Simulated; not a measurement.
**CH3Si+ (singlet): one geometry, many settings**

What do other methods and options give for CH3Si+ (singlet) at this geometry, and how long do they take?

Method: the settings change from run to run; program: unnamed code, Gaussian basis.

17 further runs of the same task are left out: 6 that didn't finish, 11 set aside as unsound or not needed.

## (1) The system

The geometry is a PBE0/def2-TZVP stationary point (not a proven minimum) of the parent state, kept for this charge and spin.

5 atoms, charge 1, spin multiplicity 1.

Atoms are counted from 1 here; the program's logs count them from 0.

Bond lengths: Si1–C2 1.890 Å, Si1–H3 1.488 Å, Si1–H4 1.488 Å, Si1–H5 1.492 Å. Angles: C2–Si1–H3 112.5°, C2–Si1–H4 112.5°, C2–Si1–H5 101.7°, H3–Si1–H4 109.7°, H3–Si1–H5 110.2°, H4–Si1–H5 110.2°.

## (2) BCCD(T)/cc-pVDZ

Contents of in.yaml:

```yaml
crystal:
  periodic: [false, false, false]
  atoms:
    - {symbol: Si, position_ang: [-0.002716, 0.000000, 0.492711]}
    - {symbol: C, position_ang: [0.023717, -0.000001, -1.396758]}
    - {symbol: H, position_ang: [0.630455, -1.216386, 1.069825]}
    - {symbol: H, position_ang: [0.630650, 1.216284, 1.069826]}
    - {symbol: H, position_ang: [-1.468051, 0.000117, 0.775218]}
basis:
  gaussian: {orbitals: cc-pVDZ}
total_charge: 1
magnetization: {spin_polarized: false}
hamiltonian: {xc: {name: PBE0}}
correlation: {method: bccd_t, electrons: outside_noble_gas}
```

On the command line:

```bash
$ dft run in.yaml --threads 1 --pin off --events-out ev --progress --plain --max-ram 2393MiB
```

The log of the run (excerpt; [...] marks lines left out):

```text
Functional definition: PBE0
  name "PBE0"
  cite "Adamo & Barone, J. Chem. Phys. 110, 6158 (1999) doi:10.1063/1.478522"
  cite "Perdew, Burke & Ernzerhof, Phys. Rev. Lett. 77, 3865 (1996) doi:10.1103/PhysRevLett.77.3865"
  parent pbe
[...]
444 factors; integrals over basis functions are off by at most 1.1e-3 eV
[...]
mean field -8942.71714047 eV, -328.6387933207 hartree, gradient 3.1e-6 eV, S^2 0.000000; 0 other end points of the search recorded, 0 dependent functions left out; unrestricted orbitals would lower it
[...]
unrestricted determinant -8926.40552581 eV, -328.0393525386 hartree, S^2 0.7741
6 core orbitals not correlated: weight in the atoms' cores, before any rotation towards them, 1.000 or more for the frozen orbitals, at most 0.000 for the correlated occupied ones
reference -8925.14400577 eV, -327.9929925323 hartree; 5, 5 occupied and 36, 36 virtual orbitals, 444 factors
second order -5.29454641 eV of doubles, -0.43011288 eV of singles
cycle   1  -6.11257827 eV  change   -4.1e-1 eV  update   1.4e-1
[...]
cycle  14  -6.66735297 eV  change   -6.5e-6 eV  update   3.1e-6
perturbative correction -0.22891204 eV, -0.0084123624 hartree
Total energy: -8932.04027079 eV, -328.2464255970 hartree
```

Wall time 1.5 s (1 thread of Arm Neoverse V1, shared host).

From the report: correlation -6.8963 eV; largest double amplitude 0.09.

## (3) HF/cc-pVDZ

in.yaml, as its differences from that of step 2:

```diff
@@ -12,3 +12,5 @@
 magnetization: {spin_polarized: false}
-hamiltonian: {xc: {name: PBE0}}
-correlation: {method: bccd_t, electrons: outside_noble_gas}
+hamiltonian: {xc: hf}
+accuracy: high
+scf: {lower_state_search: off}
+output: {orbitals: {seedname: orbitals}}
```

The command is unchanged.

The log of the run:

```text
Functional definition: HF
  name "HF"
  cite "Fock, Z. Phys. 61, 126 (1930) doi:10.1007/BF01340294"
  parent pbe
  exchange = exact_x
  correlation = 0
these checks for a lower state are left out or cut short: stability, starts, cluster_reference, orbital_swaps, neighbouring_geometries, increment
1070 factors; integrals over basis functions are off by at most 3.3e-9 eV
mean field evaluation 1: about -8924.4176 eV, gradient 1.5e1 eV
mean field evaluation 2: about -8924.4286 eV, gradient 1.5e1 eV
mean field evaluation 4: about -8925.7772 eV, gradient 2.3e0 eV
mean field evaluation 8: about -8925.8280 eV, gradient 2.2e-4 eV
mean field -8925.82804300 eV, -328.0181304368 hartree, gradient 1.9e-8 eV, S^2 0.000000; 0 other end points of the search recorded, 0 dependent functions left out
reference -8925.82804300 eV, -328.0181304368 hartree; 11, 11 occupied and 36, 36 virtual orbitals, 1070 factors
Total energy: -8925.82804300 eV, -328.0181304368 hartree
Checks for a lower state left out: stability, starts, cluster_reference, orbital_swaps, neighbouring_geometries, increment
```

It took 0.51 s on 1 thread of Arm Neoverse V1, shared host.

## (4) CCSDT(Q)/B on RHF/cc-pVDZ

in.yaml, as its differences from that of step 3:

```diff
@@ -12,5 +12,3 @@
 magnetization: {spin_polarized: false}
-hamiltonian: {xc: hf}
-accuracy: high
-scf: {lower_state_search: off}
-output: {orbitals: {seedname: orbitals}}
+correlation: {method: ccsdt_q_b, electrons: outside_noble_gas}
+scf: {lower_state_search: light}
```

Same command.

The log of the run (excerpt; [...] marks lines left out):

```text
Functional definition: HF
  name "HF"
  cite "Fock, Z. Phys. 61, 126 (1930) doi:10.1007/BF01340294"
  parent pbe
[...]
893 factors; integrals over basis functions are off by at most 2.2e-7 eV
[...]
mean field -8925.82804297 eV, -328.0181304355 hartree, gradient 2.0e-6 eV, S^2 0.000000; 0 other end points of the search recorded, 0 dependent functions left out; unrestricted orbitals would lower it
[...]
6 core orbitals not correlated: weight in the atoms' cores, before any rotation towards them, 1.000 or more for the frozen orbitals, at most 0.000 for the correlated occupied ones
reference -8925.82804297 eV, -328.0181304355 hartree; 5, 5 occupied and 36, 36 virtual orbitals, 893 factors
second order -4.56299534 eV of doubles, -0.00000000 eV of singles
cycle   1  -5.48514646 eV  change   -9.2e-1 eV  update   1.1e-1
[...]
cycle  24  -6.31417862 eV  change   -1.4e-7 eV  update   9.6e-7
perturbative correction -0.01314473 eV, -0.0004830598 hartree
Total energy: -8932.15536632 eV, -328.2506552798 hartree
```

Run time: 9 s. Hardware: 1 thread of Arm Neoverse V1, shared host.

From the report: correlation -6.3273 eV; T1 0.040; largest double amplitude 0.11.

## (5) HF/6-31++G**

in.yaml, as its differences from that of step 4:

```diff
@@ -9,6 +9,7 @@
 basis:
-  gaussian: {orbitals: cc-pVDZ}
+  gaussian: {orbitals: "6-31++G**"}
 total_charge: 1
 magnetization: {spin_polarized: false}
-correlation: {method: ccsdt_q_b, electrons: outside_noble_gas}
-scf: {lower_state_search: light}
+hamiltonian: {xc: hf}
+scf: {lower_state_search: off}
+output: {orbitals: {seedname: orbitals}}
```

Same command.

The log of the run:

```text
Functional definition: HF
  name "HF"
  cite "Fock, Z. Phys. 61, 126 (1930) doi:10.1007/BF01340294"
  parent pbe
  exchange = exact_x
  correlation = 0
these checks for a lower state are left out or cut short: stability, starts, cluster_reference, orbital_swaps, neighbouring_geometries, increment
712 factors; their error is unknown
mean field evaluation 1: about -8923.7388 eV, gradient 1.5e1 eV
mean field evaluation 2: about -8924.9616 eV, gradient 5.3e0 eV
mean field evaluation 4: about -8925.2198 eV, gradient 5.2e-1 eV
mean field evaluation 8: about -8925.4641 eV, gradient 3.9e-1 eV
mean field -8925.46426409 eV, -328.0047618083 hartree, gradient 1.3e-6 eV, S^2 0.000000; 0 other end points of the search recorded, 0 dependent functions left out
reference -8925.46426409 eV, -328.0047618083 hartree; 11, 11 occupied and 49, 49 virtual orbitals, 712 factors
Total energy: -8925.46426409 eV, -328.0047618083 hartree
Checks for a lower state left out: stability, starts, cluster_reference, orbital_swaps, neighbouring_geometries, increment
```

Run time: 0.21 s. Hardware: 1 thread of Arm Neoverse V1, shared host.

## (6) BCCD(T)/STO-3G

in.yaml, as its differences from that of step 5:

```diff
@@ -9,7 +9,7 @@
 basis:
-  gaussian: {orbitals: "6-31++G**"}
+  gaussian: {orbitals: STO-3G}
 total_charge: 1
-magnetization: {spin_polarized: false}
-hamiltonian: {xc: hf}
-scf: {lower_state_search: off}
-output: {orbitals: {seedname: orbitals}}
+magnetization: {spin_polarized: true, initial_magnetization: 0}
+hamiltonian: {xc: {name: B3LYP}}
+correlation: {method: bccd_t, electrons: outside_noble_gas}
+scf: {lower_state_search: light}
```

The command is unchanged.

The log of the run (excerpt; [...] marks lines left out):

```text
Functional definition: B3LYP
  name "B3LYP"
  cite "Stephens, Devlin, Chabalowski & Frisch, J. Phys. Chem. 98, 11623 (1994) doi:10.1021/j100096a001"
  cite "Becke, Phys. Rev. A 38, 3098 (1988) doi:10.1103/PhysRevA.38.3098"
  cite "Lee, Yang & Parr, Phys. Rev. B 37, 785 (1988) doi:10.1103/PhysRevB.37.785"
  cite "Vosko, Wilk & Nusair, Can. J. Phys. 58, 1200 (1980) doi:10.1139/p80-159"
[...]
195 factors; integrals over basis functions are off by at most 3.1e-5 eV
[...]
mean field -8845.62650232 eV, -325.0707781791 hartree, gradient 3.2e-6 eV, S^2 0.525779; 6 other end points of the search recorded, 0 dependent functions left out
6 core orbitals not correlated: weight in the atoms' cores, before any rotation towards them, 0.999 or more for the frozen orbitals, at most 0.000 for the correlated occupied ones
reference -8824.40398313 eV, -324.2908649841 hartree; 5, 5 occupied and 6, 6 virtual orbitals, 195 factors
second order -2.09218366 eV of doubles, -0.32360555 eV of singles
cycle   1  -2.79607636 eV  change   -4.0e-1 eV  update   9.8e-2
[...]
cycle  25  -3.26177534 eV  change    3.1e-6 eV  update   5.3e-6
perturbative correction -0.06318044 eV, -0.0023218382 hartree
WARN: the results are in doubt because among natural orbitals full CI differs from the method by +0.239 eV
Total energy: -8827.72893891 eV, -324.4130548553 hartree
In doubt: among natural orbitals full CI differs from the method by +0.239 eV
```

Wall time 2.9 s (1 thread of Arm Neoverse V1, shared host).

From the report: ⟨S²⟩ of the determinant 0.526 (pure singlet: 0.00); correlation -3.3250 eV; largest double amplitude 0.17. The determinant is far from a pure spin state, so its energy mixes those of several spin states (harmless only where they are near-degenerate, as at dissociation). The program marks this result as in doubt; its last lines say why.

## (7) MP2 on UHF/cc-pVDZ

in.yaml, as its differences from that of step 6:

```diff
@@ -9,7 +9,6 @@
 basis:
-  gaussian: {orbitals: STO-3G}
+  gaussian: {orbitals: cc-pVDZ, fitting: {mean_field: def2-universal-jkfit}}
 total_charge: 1
 magnetization: {spin_polarized: true, initial_magnetization: 0}
-hamiltonian: {xc: {name: B3LYP}}
-correlation: {method: bccd_t, electrons: outside_noble_gas}
-scf: {lower_state_search: light}
+correlation: {method: mp2, electrons: valence}
+output: {forces: true}
```

The command is unchanged.

The log of the run (excerpt; [...] marks lines left out):

```text
Functional definition: HF
  name "HF"
  cite "Fock, Z. Phys. 61, 126 (1930) doi:10.1007/BF01340294"
  parent pbe
[...]
257 factors; integrals over basis functions are off by at most 3.5e-1 eV
[...]
mean field -8926.40516553 eV, -328.0393392986 hartree, gradient 1.6e-6 eV, S^2 0.774077; 14 other end points of the search recorded, 0 dependent functions left out
6 core orbitals not correlated: weight in the atoms' cores, before any rotation towards them, 1.000 or more for the frozen orbitals, at most 0.000 for the correlated occupied ones
reference -8926.40516553 eV, -328.0393392986 hartree; 5, 5 occupied and 36, 36 virtual orbitals, 257 factors
second order -4.06967278 eV of doubles, -0.00000000 eV of singles
[...]
Total energy: -8930.47483832 eV, -328.1888970149 hartree
Atom 0 at    -0.002716     0.000000     0.492711 Å, force     0.100160    -0.000010     2.975807 eV/Å
Atom 1 at     0.023717    -0.000001    -1.396758 Å, force    -0.038735     0.000004    -1.176383 eV/Å
Atom 2 at     0.630455    -1.216386     1.069825 Å, force     0.054846    -0.171041    -0.599804 eV/Å
Atom 3 at     0.630650     1.216284     1.069826 Å, force     0.054873     0.171033    -0.599804 eV/Å
Atom 4 at    -1.468051     0.000117     0.775218 Å, force    -0.171143     0.000014    -0.599817 eV/Å
Dipole moment:     0.024138    -0.000002    -0.291306 e Å
```

Wall time 1.6 s (1 thread of Arm Neoverse V1, shared host).

From the report: ⟨S²⟩ of the determinant 0.774 (pure singlet: 0.00). The determinant is far from a pure spin state, so its energy mixes those of several spin states (harmless only where they are near-degenerate, as at dissociation).

## (8) NEVPT4(SD)(6,4)/6-31G

in.yaml, as its differences from that of step 7:

```diff
@@ -9,6 +9,4 @@
 basis:
-  gaussian: {orbitals: cc-pVDZ, fitting: {mean_field: def2-universal-jkfit}}
+  gaussian: {orbitals: 6-31G}
 total_charge: 1
-magnetization: {spin_polarized: true, initial_magnetization: 0}
-correlation: {method: mp2, electrons: valence}
-output: {forces: true}
+correlation: {method: fic_nevpt4_sd, electrons: outside_noble_gas, active_space: {window: {electrons: 6, orbitals: 4}}}
```

The command is unchanged.

The log of the run:

```text
Functional definition: HF
  name "HF"
  cite "Fock, Z. Phys. 61, 126 (1930) doi:10.1007/BF01340294"
  parent pbe
  exchange = exact_x
  correlation = 0
363 factors; integrals over basis functions are off by at most 1.8e-4 eV
mean field evaluation 1: about -8922.4821 eV, gradient 1.4e1 eV
mean field evaluation 2: about -8922.4863 eV, gradient 1.4e1 eV
mean field evaluation 4: about -8923.5901 eV, gradient 2.1e0 eV
mean field evaluation 8: about -8923.6355 eV, gradient 1.3e-4 eV
mean field evaluation 16: about -8923.6355 eV, gradient 2.8e-2 eV
mean field evaluation 32: about -8923.6361 eV, gradient 4.5e-1 eV
mean field -8923.63553960 eV, -327.9375574230 hartree, gradient 6.8e-6 eV, S^2 0.000000; 4 other end points of the search recorded, 0 dependent functions left out; unrestricted orbitals would lower it
reference -8923.63553960 eV, -327.9375574230 hartree; 11, 11 occupied and 17, 17 virtual orbitals, 363 factors
state -8924.20469621 eV, -327.9584735424 hartree
state -8924.20469621 eV, -327.9584735424 hartree; corrected -8927.31150481 eV, -328.0726466527 hartree
Total energy: -8927.31150481 eV, -328.0726466527 hartree
```

Wall time 1 s (1 thread of Arm Neoverse V1, shared host).

From the report: 8 determinants; active occupations 2.00, 1.99, 1.94, 0.07.

## (9) HF/def2-SVP

in.yaml, as its differences from that of step 8:

```diff
@@ -9,4 +9,6 @@
 basis:
-  gaussian: {orbitals: 6-31G}
+  gaussian: {orbitals: def2-SVP}
 total_charge: 1
-correlation: {method: fic_nevpt4_sd, electrons: outside_noble_gas, active_space: {window: {electrons: 6, orbitals: 4}}}
+magnetization: {spin_polarized: false}
+hamiltonian: {xc: hf, pseudopotentials: {relativity: scalar}}
+output: {orbitals: {seedname: orbitals}}
```

Same command.

The log of the run:

```text
Functional definition: HF
  name "HF"
  cite "Fock, Z. Phys. 61, 126 (1930) doi:10.1007/BF01340294"
  parent pbe
  exchange = exact_x
  correlation = 0
465 factors; integrals over basis functions are off by at most 1.2e-3 eV
mean field evaluation 1: about -8936.0565 eV, gradient 1.5e1 eV
mean field evaluation 2: about -8936.0560 eV, gradient 1.5e1 eV
mean field evaluation 4: about -8937.3632 eV, gradient 2.3e0 eV
mean field evaluation 8: about -8937.4120 eV, gradient 2.1e-4 eV
mean field -8937.41198337 eV, -328.4438323934 hartree, gradient 1.2e-5 eV, S^2 0.000000; 0 other end points of the search recorded, 0 dependent functions left out
reference -8937.41198337 eV, -328.4438323934 hartree; 11, 11 occupied and 36, 36 virtual orbitals, 465 factors
Total energy: -8937.41198337 eV, -328.4438323934 hartree
Relativity: scalar
```

Wall time 0.21 s (1 thread of Arm Neoverse V1, shared host).

(Part 1 of 2 ends here.)
